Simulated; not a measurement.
# C₂H₃NO: single points with varied inputs

How do the results and run time of C₂H₃NO respond when the settings are drawn wide?

The runs use an electronic-structure code, Gaussian basis; the settings change from run to run.

### Step 1. The geometry

The structure was relaxed beforehand with PBE0-D4 in a triple-zeta def2 set.

SMILES `C=CN=O`, 7 atoms, charge 0, spin multiplicity 1.

Atoms are counted from 1 here; the program's logs count them from 0.

Bond lengths: C1–C2 1.328 Å, C1–H5 1.082 Å, C1–H6 1.084 Å, C2–N3 1.420 Å, C2–H7 1.088 Å, N3–O4 1.204 Å. Angles: C2–C1–H5 122.1°, C2–C1–H6 119.3°, H5–C1–H6 118.6°, C1–C2–N3 116.9°, C1–C2–H7 125.8°, N3–C2–H7 117.3°, C2–N3–O4 113.9°.

Coordinates:

```mol
C2H3NO
  3D, bonds by distance, orders not assigned

  7  6  0  0  0  0  0  0  0  0999 V2000
    0.0818    0.9971   -0.3867 C   0  0
   -0.0954   -0.1041    0.3349 C   0  0
    0.1367   -1.3439   -0.3169 N   0  0
   -0.0397   -2.3047    0.3870 O   0  0
   -0.0718    1.9857    0.0265 H   0  0
    0.3900    0.9090   -1.4227 H   0  0
   -0.4016   -0.1392    1.3779 H   0  0
  1  2  8  0
  2  3  8  0
  3  4  8  0
  1  5  8  0
  1  6  8  0
  2  7  8  0
M  END
```

### Step 2. r2SCAN0/6-31++G**

Set apart from the defaults: multiplicity 3, atoms shaken by 0.08 Å, finite nuclei.

Input file in.yaml:

```yaml
crystal:
  periodic: [false, false, false]
  atoms:
    - {symbol: C, position_ang: [0.114818, 1.039202, -0.371773]}
    - {symbol: C, position_ang: [-0.088987, 0.040427, 0.194157]}
    - {symbol: N, position_ang: [0.076337, -1.367647, -0.194565]}
    - {symbol: O, position_ang: [-0.029333, -2.346138, 0.239432]}
    - {symbol: H, position_ang: [-0.051069, 1.921873, 0.037288]}
    - {symbol: H, position_ang: [0.336844, 0.989049, -1.380830]}
    - {symbol: H, position_ang: [-0.320316, -0.082049, 1.347583]}
basis:
  gaussian: {orbitals: "6-31++G**", nuclear_model: gaussian}
magnetization: {spin_polarized: true, initial_magnetization: 2}
hamiltonian: {xc: {name: r2SCAN0}}
output: {forces: true}
```

The run is started by

```bash
> dft run in.yaml --threads 4 --pin off --events-out ev --progress --plain --max-ram 10444MiB
```

What it wrote, cut to the lines that bear on the results:

```text
Functional definition: r2SCAN0
  name "r2SCAN0"
  cite "Bursch, Neugebauer, Ehlert & Grimme, J. Chem. Phys. 156, 134105 (2022) doi:10.1063/5.0086040"
  cite "Furness, Kaplan, Ning, Perdew & Sun, J. Phys. Chem. Lett. 11, 8208 (2020) doi:10.1021/acs.jpclett.0c02405"
  cite "Furness, Kaplan, Ning, Perdew & Sun, J. Phys. Chem. Lett. 11, 9248 (2020) doi:10.1021/acs.jpclett.0c03077"
  parent r2scan
[...]
844 factors; integrals over basis functions are off by at most 1.4e-3 eV
[...]
mean field -5649.57276819 eV, -207.6179698131 hartree, gradient 2.8e-5 eV, S^2 2.019521; 0 other end points of the search recorded, 0 dependent functions left out
[...]
reference -5649.57279843 eV, -207.6179709241 hartree; 16, 14 occupied and 78, 80 virtual orbitals, 844 factors
Total energy: -5649.57279843 eV, -207.6179709241 hartree
Atom 0 at     0.114818     1.039202    -0.371773 Å, force     2.581654     9.125594    -8.774454 eV/Å
Atom 1 at    -0.088987     0.040427     0.194157 Å, force    -2.957726   -16.695703    12.401396 eV/Å
Atom 2 at     0.076337    -1.367647    -0.194565 Å, force     2.153006    18.224954    -9.256086 eV/Å
Atom 3 at    -0.029333    -2.346138     0.239432 Å, force    -2.051590   -15.721082     8.042725 eV/Å
Atom 4 at    -0.051069     1.921873     0.037288 Å, force    -0.532990     3.948068     1.837952 eV/Å
Atom 5 at     0.336844     0.989049    -1.380830 Å, force     0.644949     0.313731    -2.053997 eV/Å
Atom 6 at    -0.320316    -0.082049     1.347583 Å, force     0.162697     0.804438    -2.197537 eV/Å
Dipole moment:    -0.021685     0.445487     0.023126 e Å
```

It took 1.8 s on 4 threads of Intel Xeon Platinum 8375C at 2.90GHz, shared host.

Largest force 21.007 eV/Å, dipole 2.15 D, ⟨S²⟩ 2.020.

### Step 3. BHLYP/cc-pVTZ-DK

Options: charge +1, multiplicity 2, atoms shaken by 0.08 Å, D3(BJ) with three-body dispersion.

Input file in.yaml:

```yaml
crystal:
  periodic: [false, false, false]
  atoms:
    - {symbol: C, position_ang: [0.099521, 0.838425, -0.450838]}
    - {symbol: C, position_ang: [-0.220133, -0.036113, 0.417321]}
    - {symbol: N, position_ang: [0.207167, -1.195986, -0.190849]}
    - {symbol: O, position_ang: [-0.070023, -2.432918, 0.151416]}
    - {symbol: H, position_ang: [-0.005642, 2.047956, -0.047541]}
    - {symbol: H, position_ang: [0.421493, 0.730611, -1.437816]}
    - {symbol: H, position_ang: [-0.539929, -0.119368, 1.349833]}
basis:
  gaussian: {orbitals: cc-pVTZ-DK}
total_charge: 1
magnetization: {spin_polarized: true, initial_magnetization: 1}
hamiltonian: {xc: {name: BHLYP}, dispersion: d3bjatm}
```

The command is unchanged.

What it wrote:

```text
Functional definition: BHLYP
  name "BHLYP"
  cite "Becke, J. Chem. Phys. 98, 1372 (1993) doi:10.1063/1.464304"
  cite "Becke, Phys. Rev. A 38, 3098 (1988) doi:10.1103/PhysRevA.38.3098"
  cite "Lee, Yang & Parr, Phys. Rev. B 37, 785 (1988) doi:10.1103/PhysRevB.37.785"
  parameter a = 0.5
  exchange = (1 - a)*b88_x + a*exact_x
  correlation = lyp_c
964 factors; their error is unknown
mean field evaluation 1: about -5643.0722 eV, gradient 3.2e1 eV
mean field evaluation 2: about -5644.8100 eV, gradient 2.5e1 eV
mean field evaluation 4: about -5647.2651 eV, gradient 3.8e0 eV
mean field evaluation 8: about -5647.3713 eV, gradient 2.9e-1 eV
mean field evaluation 16: about -5647.3859 eV, gradient 2.7e-2 eV
mean field evaluation 32: about -5647.3860 eV, gradient 4.9e-5 eV
mean field -5647.38601457 eV, -207.5376080998 hartree, gradient 1.7e-5 eV, S^2 0.810436; 4 other end points of the search recorded, 0 dependent functions left out
reference -5647.38614635 eV, -207.5376129426 hartree; 15, 14 occupied and 147, 148 virtual orbitals, 964 factors
Total energy: -5647.52332485 eV, -207.5426541594 hartree
Relativity: scalar
```

Wall time 4.1 s (4 threads of Intel Xeon Platinum 8375C at 2.90GHz, shared host); peak memory 0.48 GiB.

⟨S²⟩ 0.810.

### Step 4. rPW86-PBE/def2-TZVPP

Set apart from the defaults: coordinates scaled by 0.96.

Input file in.yaml:

```yaml
crystal:
  periodic: [false, false, false]
  atoms:
    - {symbol: C, position_ang: [0.078514, 0.957244, -0.371256]}
    - {symbol: C, position_ang: [-0.091536, -0.099890, 0.321490]}
    - {symbol: N, position_ang: [0.131271, -1.290181, -0.304235]}
    - {symbol: O, position_ang: [-0.038152, -2.212485, 0.371559]}
    - {symbol: H, position_ang: [-0.068970, 1.906314, 0.025410]}
    - {symbol: H, position_ang: [0.374431, 0.872643, -1.365786]}
    - {symbol: H, position_ang: [-0.385568, -0.133643, 1.322816]}
basis:
  gaussian: {orbitals: def2-TZVPP}
hamiltonian: {xc: {name: rPW86-PBE}}
output: {forces: true}
```

Same command.

What it wrote, cut to the lines that bear on the results:

```text
Functional definition: rPW86-PBE
  name "rPW86-PBE"
  cite "Murray, Lee & Langreth, J. Chem. Theory Comput. 5, 2754 (2009) doi:10.1021/ct900365q"
  cite "Perdew, Burke & Ernzerhof, Phys. Rev. Lett. 77, 3865 (1996) doi:10.1103/PhysRevLett.77.3865"
  parent pbe
[...]
843 factors; their error is unknown
[...]
mean field -5670.30532384 eV, -208.3798771801 hartree, gradient 5.6e-6 eV, S^2 0.000000; 1 other end points of the search recorded, 0 dependent functions left out
[...]
reference -5670.30540788 eV, -208.3798802685 hartree; 15, 15 occupied and 151, 151 virtual orbitals, 843 factors
Total energy: -5670.30540788 eV, -208.3798802685 hartree
Atom 0 at     0.078514     0.957244    -0.371256 Å, force     0.274334     2.378157    -1.189949 eV/Å
Atom 1 at    -0.091536    -0.099890     0.321490 Å, force    -0.401762    -0.690737     1.438238 eV/Å
Atom 2 at     0.131271    -1.290181    -0.304235 Å, force     1.242252     2.594567    -4.498720 eV/Å
Atom 3 at    -0.038152    -2.212485     0.371559 Å, force    -0.870402    -5.834372     3.591804 eV/Å
Atom 4 at    -0.068970     1.906314     0.025410 Å, force    -0.237560     1.713777     0.618148 eV/Å
Atom 5 at     0.374431     0.872643    -1.365786 Å, force     0.514772    -0.085972    -1.737606 eV/Å
Atom 6 at    -0.385568    -0.133643     1.322816 Å, force    -0.521634    -0.075420     1.778085 eV/Å
Dipole moment:    -0.040078     0.624817     0.067645 e Å
```

Wall time 1.8 s (4 threads of Intel Xeon Platinum 8375C at 2.90GHz, shared host).

Largest force 6.906 eV/Å, dipole 3.02 D.

### Step 5. SPW92/6-31G

Options: finite nuclei, high accuracy.

Input file in.yaml:

```yaml
crystal:
  periodic: [false, false, false]
  atoms:
    - {symbol: C, position_ang: [0.081785, 0.997129, -0.386725]}
    - {symbol: C, position_ang: [-0.095350, -0.104052, 0.334886]}
    - {symbol: N, position_ang: [0.136740, -1.343938, -0.316911]}
    - {symbol: O, position_ang: [-0.039741, -2.304672, 0.387041]}
    - {symbol: H, position_ang: [-0.071844, 1.985744, 0.026468]}
    - {symbol: H, position_ang: [0.390032, 0.909003, -1.422694]}
    - {symbol: H, position_ang: [-0.401633, -0.139212, 1.377934]}
basis:
  gaussian: {orbitals: 6-31G, nuclear_model: gaussian}
hamiltonian: {xc: {name: SPW92}}
accuracy: high
output: {forces: true}
```

Same command.

What it wrote, cut to the lines that bear on the results:

```text
Functional definition: SPW92
  name "SPW92"
  cite "Dirac, Proc. Camb. Phil. Soc. 26, 376 (1930) doi:10.1017/S0305004100016108"
  cite "Slater, Phys. Rev. 81, 385 (1951) doi:10.1103/PhysRev.81.385"
  cite "Perdew & Wang, Phys. Rev. B 45, 13244 (1992) doi:10.1103/PhysRevB.45.13244"
[...]
1045 factors; integrals over basis functions are off by at most 4.9e-9 eV
[...]
mean field -5608.20070412 eV, -206.0975745015 hartree, gradient 1.3e-8 eV, S^2 0.000000; 1 other end points of the search recorded, 0 dependent functions left out
[...]
reference -5608.20070583 eV, -206.0975745641 hartree; 15, 15 occupied and 27, 27 virtual orbitals, 1045 factors
Total energy: -5608.20070583 eV, -206.0975745641 hartree
Atom 0 at     0.081785     0.997129    -0.386725 Å, force     0.008611     0.308875    -0.061361 eV/Å
Atom 1 at    -0.095350    -0.104052     0.334886 Å, force     0.007037    -0.096949    -0.013950 eV/Å
Atom 2 at     0.136740    -1.343938    -0.316911 Å, force     0.570606     2.728441    -2.234500 eV/Å
Atom 3 at    -0.039741    -2.304672     0.387041 Å, force    -0.529112    -3.253971     2.151416 eV/Å
Atom 4 at    -0.071844     1.985744     0.026468 Å, force    -0.055061     0.429624     0.139354 eV/Å
Atom 5 at     0.390032     0.909003    -1.422694 Å, force     0.135688    -0.074569    -0.452889 eV/Å
Atom 6 at    -0.401633    -0.139212     1.377934 Å, force    -0.137769    -0.041451     0.471930 eV/Å
Dipole moment:    -0.045482     0.720244     0.075552 e Å
```

It took 0.65 s on 4 threads of Intel Xeon Platinum 8375C at 2.90GHz, shared host.

Largest force 3.937 eV/Å, dipole 3.49 D.

### Step 6. RPA/cc-pVDZ

Edit in.yaml of step 5 so:

```diff
@@ -11,5 +11,4 @@
 basis:
-  gaussian: {orbitals: 6-31G, nuclear_model: gaussian}
-hamiltonian: {xc: {name: SPW92}}
-accuracy: high
-output: {forces: true}
+  gaussian: {orbitals: cc-pVDZ}
+hamiltonian: {xc: {name: HSE06}}
+correlation: {method: rpa}
```

Launched as before.

What it wrote, cut to the lines that bear on the results:

```text
Functional definition: HSE06
  name "HSE06"
  cite "Heyd, Scuseria & Ernzerhof, J. Chem. Phys. 118, 8207 (2003) doi:10.1063/1.1564060"
  cite "Krukau, Vydrov, Izmaylov & Scuseria, J. Chem. Phys. 125, 224106 (2006) doi:10.1063/1.2404663"
  cite "Heyd & Scuseria, J. Chem. Phys. 120, 7274 (2004) doi:10.1063/1.1668634"
  cite "Ernzerhof & Perdew, J. Chem. Phys. 109, 3313 (1998) doi:10.1063/1.476928"
  cite "Perdew, Burke & Ernzerhof, Phys. Rev. Lett. 77, 3865 (1996) doi:10.1103/PhysRevLett.77.3865"
  parent pbe
[...]
  # The whole range is PBE's own exchange, as in plane waves. The composition of these papers is wPBEh.
[...]
658 factors; integrals over basis functions are off by at most 1.1e-3 eV
63 factors; integrals over basis functions are off by at most 6.0e-7 eV
[...]
mean field -5650.39824181 eV, -207.6483054091 hartree, gradient 5.2e-6 eV, S^2 0.000000; 0 other end points of the search recorded, 0 dependent functions left out; unrestricted orbitals would lower it
4 core orbitals not correlated: weight in the atoms' cores, before any rotation towards them, 1.000 or more for the frozen orbitals, at most 0.000 for the correlated occupied ones
reference -5623.93502888 eV, -206.6758002714 hartree; 11, 11 occupied and 56, 56 virtual orbitals, 658 factors
Total energy: -5647.48229605 eV, -207.5411463788 hartree
```

Run time: 0.8 s. Hardware: 4 threads of Intel Xeon Platinum 8375C at 2.90GHz, shared host.

### Step 7. B2PLYP/x2c-TZVPPall

Options: charge -1, multiplicity 2, atoms shaken by 0.08 Å, density fitting with def2-universal-jkfit, relativity set to none.

Input file in.yaml:

```yaml
crystal:
  periodic: [false, false, false]
  atoms:
    - {symbol: C, position_ang: [-0.026377, 1.003917, -0.506983]}
    - {symbol: C, position_ang: [-0.147956, -0.040293, 0.238228]}
    - {symbol: N, position_ang: [0.141083, -1.451323, -0.400282]}
    - {symbol: O, position_ang: [-0.065873, -2.337504, 0.458141]}
    - {symbol: H, position_ang: [-0.060492, 1.978865, 0.079017]}
    - {symbol: H, position_ang: [0.434061, 1.019189, -1.258603]}
    - {symbol: H, position_ang: [-0.338849, -0.083598, 1.382951]}
basis:
  gaussian: {orbitals: x2c-TZVPPall, fitting: {mean_field: def2-universal-jkfit}}
total_charge: -1
magnetization: {spin_polarized: true, initial_magnetization: 1}
hamiltonian: {xc: {name: B2PLYP}, pseudopotentials: {relativity: none}}
output: {forces: true}
```

The command is unchanged.

What it wrote, cut to the lines that bear on the results:

```text
Functional definition: B2PLYP
  name "B2PLYP"
  cite "Grimme, J. Chem. Phys. 124, 034108 (2006) doi:10.1063/1.2148954"
  cite "Becke, Phys. Rev. A 38, 3098 (1988) doi:10.1103/PhysRevA.38.3098"
  cite "Lee, Yang & Parr, Phys. Rev. B 37, 785 (1988) doi:10.1103/PhysRevB.37.785"
[...]
358 factors; integrals over basis functions are off by at most 1.0e0 eV
[...]
mean field -5646.45148521 eV, -207.5032647793 hartree, gradient 8.8e-6 eV, S^2 0.771828; 0 other end points of the search recorded, 0 dependent functions left out
4 core orbitals not correlated: weight in the atoms' cores, before any rotation towards them, 1.000 or more for the frozen orbitals, at most 0.000 for the correlated occupied ones
reference -5646.45162132 eV, -207.5032697811 hartree; 12, 11 occupied and 150, 151 virtual orbitals, 358 factors
second order -25.26928746 eV of doubles, -0.00000000 eV of singles
[...]
WARN: the results are in doubt because the basis set is contracted for relativity, which is off
Total energy: -5653.27432893 eV, -207.7539996613 hartree
Atom 0 at    -0.026377     1.003917    -0.506983 Å, force    -5.592007     4.923814    11.010003 eV/Å
Atom 1 at    -0.147956    -0.040293     0.238228 Å, force     0.441020    -6.309711     1.449859 eV/Å
Atom 2 at     0.141083    -1.451323    -0.400282 Å, force    -0.455718     4.606683     0.396577 eV/Å
Atom 3 at    -0.065873    -2.337504     0.458141 Å, force    -0.267959    -2.449033     1.618702 eV/Å
Atom 4 at    -0.060492     1.978865     0.079017 Å, force    -0.103023    -0.843467    -1.065875 eV/Å
Atom 5 at     0.434061     1.019189    -1.258603 Å, force     6.062405    -0.004708   -11.396258 eV/Å
Atom 6 at    -0.338849    -0.083598     1.382951 Å, force    -0.084718     0.076421    -2.013007 eV/Å
Dipole moment:     0.037820     0.631984     0.084396 e Å
In doubt: the basis set is contracted for relativity, which is off
```

Wall time 4 s (4 threads of Intel Xeon Platinum 8375C at 2.90GHz, shared host); peak memory 0.41 GiB.

Largest force 13.294 eV/Å, ⟨S²⟩ 0.772. The log holds a warning on this run.

### Step 8. wB97/ANO-RCC-VTZP

Set apart from the defaults: density fitting with def2-universal-jkfit, a point charge of 1.00 e beside it, the search for lower states set to off.

Input file in.yaml:

```yaml
crystal:
  periodic: [false, false, false]
  atoms:
    - {symbol: C, position_ang: [0.081785, 0.997129, -0.386725]}
    - {symbol: C, position_ang: [-0.095350, -0.104052, 0.334886]}
    - {symbol: N, position_ang: [0.136740, -1.343938, -0.316911]}
    - {symbol: O, position_ang: [-0.039741, -2.304672, 0.387041]}
    - {symbol: H, position_ang: [-0.071844, 1.985744, 0.026468]}
    - {symbol: H, position_ang: [0.390032, 0.909003, -1.422694]}
    - {symbol: H, position_ang: [-0.401633, -0.139212, 1.377934]}
basis:
  gaussian: {orbitals: ANO-RCC-VTZP, fitting: {mean_field: def2-universal-jkfit}, point_charges: [{charge: 1.00, position_ang: [3.643, 0.958, -0.876]}]}
hamiltonian: {xc: {name: wB97}}
scf: {lower_state_search: off}
```

Same command.

What it wrote, cut to the lines that bear on the results:

```text
Functional definition: wB97
  name "wB97"
  cite "Chai & Head-Gordon, J. Chem. Phys. 128, 084106 (2008) doi:10.1063/1.2834918"
  cite "Becke, J. Chem. Phys. 107, 8554 (1997) doi:10.1063/1.475007"
[...]
  # The coefficients of nought are those of the uniform gas.
[...]
      + integral(e_c_pw_opposite_spin*poly(b97_u_opposite, 1, cos1, cos2, cos3, cos4))
[...]
358 factors; integrals over basis functions are off by at most 5.1e-1 eV
358 factors; integrals over basis functions are off by at most 1.2e-3 eV
[...]
mean field -5661.24840033 eV, -208.0470413803 hartree, gradient 4.0e-6 eV, S^2 0.000000; 0 other end points of the search recorded, 0 dependent functions left out
reference -5661.24838221 eV, -208.0470407142 hartree; 15, 15 occupied and 147, 147 virtual orbitals, 358 factors
Total energy: -5661.24838221 eV, -208.0470407142 hartree
Relativity: scalar
Checks for a lower state left out: stability, starts, cluster_reference, orbital_swaps, neighbouring_geometries, increment
```

Run time: 1.6 s. Hardware: 4 threads of Intel Xeon Platinum 8375C at 2.90GHz, shared host.

### Step 9. LC-wPBE/def2-TZVPD

Edit in.yaml of step 8 so:

```diff
@@ -11,4 +11,4 @@
 basis:
-  gaussian: {orbitals: ANO-RCC-VTZP, fitting: {mean_field: def2-universal-jkfit}, point_charges: [{charge: 1.00, position_ang: [3.643, 0.958, -0.876]}]}
-hamiltonian: {xc: {name: wB97}}
-scf: {lower_state_search: off}
+  gaussian: {orbitals: def2-TZVPD}
+hamiltonian: {xc: {name: LC-wPBE}}
+output: {forces: true}
```

Same command.

What it wrote, cut to the lines that bear on the results:

```text
Functional definition: LC-wPBE
  name "LC-wPBE"
  cite "Vydrov & Scuseria, J. Chem. Phys. 125, 234109 (2006) doi:10.1063/1.2409292"
  cite "Heyd & Scuseria, J. Chem. Phys. 120, 7274 (2004) doi:10.1063/1.1668634"
  cite "Ernzerhof & Perdew, J. Chem. Phys. 109, 3313 (1998) doi:10.1063/1.476928"
  cite "Perdew, Burke & Ernzerhof, Phys. Rev. Lett. 77, 3865 (1996) doi:10.1103/PhysRevLett.77.3865"
  parent pbe
[...]
864 factors; their error is unknown
374 factors; integrals over basis functions are off by at most 3.9e-5 eV
[...]
mean field -5655.12954525 eV, -207.8221776033 hartree, gradient 8.5e-5 eV, S^2 0.000000; 0 other end points of the search recorded, 0 dependent functions left out
[...]
reference -5655.12954525 eV, -207.8221776036 hartree; 15, 15 occupied and 163, 163 virtual orbitals, 864 factors
Total energy: -5655.12954525 eV, -207.8221776036 hartree
Atom 0 at     0.081785     0.997129    -0.386725 Å, force    -0.049896    -0.428022     0.218098 eV/Å
Atom 1 at    -0.095350    -0.104052     0.334886 Å, force     0.011586     0.580447    -0.103747 eV/Å
Atom 2 at     0.136740    -1.343938    -0.316911 Å, force    -0.028359    -0.531993     0.154856 eV/Å
Atom 3 at    -0.039741    -2.304672     0.387041 Å, force     0.061388     0.416359    -0.253950 eV/Å
Atom 4 at    -0.071844     1.985744     0.026468 Å, force    -0.003829    -0.021347     0.014822 eV/Å
Atom 5 at     0.390032     0.909003    -1.422694 Å, force    -0.006877     0.001920     0.022310 eV/Å
Atom 6 at    -0.401633    -0.139212     1.377934 Å, force     0.015987    -0.017364    -0.052388 eV/Å
Dipole moment:    -0.037693     0.658162     0.055905 e Å
```

Wall time 1.3 s (4 threads of Intel Xeon Platinum 8375C at 2.90GHz, shared host).

Largest force 0.590 eV/Å, dipole 3.18 D.

### Step 10. r2SCANh/cc-pVTZ

Edit in.yaml of step 9 so:

```diff
@@ -11,4 +11,3 @@
 basis:
-  gaussian: {orbitals: def2-TZVPD}
-hamiltonian: {xc: {name: LC-wPBE}}
-output: {forces: true}
+  gaussian: {orbitals: cc-pVTZ}
+hamiltonian: {xc: {name: r2SCANh}}
```

Same command.

What it wrote, cut to the lines that bear on the results:

```text
Functional definition: r2SCANh
  name "r2SCANh"
  cite "Bursch, Neugebauer, Ehlert & Grimme, J. Chem. Phys. 156, 134105 (2022) doi:10.1063/5.0086040"
  cite "Furness, Kaplan, Ning, Perdew & Sun, J. Phys. Chem. Lett. 11, 8208 (2020) doi:10.1021/acs.jpclett.0c02405"
  cite "Furness, Kaplan, Ning, Perdew & Sun, J. Phys. Chem. Lett. 11, 9248 (2020) doi:10.1021/acs.jpclett.0c03077"
  parent r2scan
[...]
850 factors; their error is unknown
[...]
mean field -5655.28285098 eV, -207.8278114851 hartree, gradient 4.3e-5 eV, S^2 0.000000; 0 other end points of the search recorded, 0 dependent functions left out
reference -5655.28285802 eV, -207.8278117440 hartree; 15, 15 occupied and 147, 147 virtual orbitals, 850 factors
Total energy: -5655.28285802 eV, -207.8278117440 hartree
```

It took 1.3 s on 4 threads of Intel Xeon Platinum 8375C at 2.90GHz, shared host.

### Step 11. All runs side by side

```csv
level,charge,multiplicity,geometry,functions,energy (eV),time
r2SCAN0/6-31++G**,0,3,shaken,94,-5649.573,1.8 s
BHLYP/cc-pVTZ-DK,1,2,shaken,162,-5647.523,4.1 s
rPW86-PBE/def2-TZVPP,0,1,scaled,166,-5670.305,1.8 s
SPW92/6-31G,0,1,relaxed,42,-5608.201,0.65 s
RPA/cc-pVDZ,0,1,relaxed,71,-5647.482,0.8 s
B2PLYP/x2c-TZVPPall,-1,2,shaken,166,-5653.274,4 s
wB97/ANO-RCC-VTZP,0,1,"relaxed, point charge",162,-5661.248,1.6 s
LC-wPBE/def2-TZVPD,0,1,relaxed,178,-5655.130,1.3 s
r2SCANh/cc-pVTZ,0,1,relaxed,162,-5655.283,1.3 s
```

### Step 12. Results

| quantity | value |
| --- | --- |
| runs | 9 |
| quickest | SPW92/6-31G, 0.65 s |
| slowest | BHLYP/cc-pVTZ-DK, 4.1 s |
| spread of total energies, same state and geometry | 47.1 eV |
| dipole, same state and geometry | 3.18 to 3.49 D |

**Reading.** Run time spans a factor of 6, from SPW92/6-31G to BHLYP/cc-pVTZ-DK. The jobs differ in tasks and options as well as level. The totals spread over 47 eV; they can't be compared across methods or bases. At the PBE0-D4/def2-TZVP geometry and in the same state, runs without warnings or point charges leave forces up to 3.94 eV/Å (SPW92/6-31G), against 6.9 eV/Å where the atoms were moved.
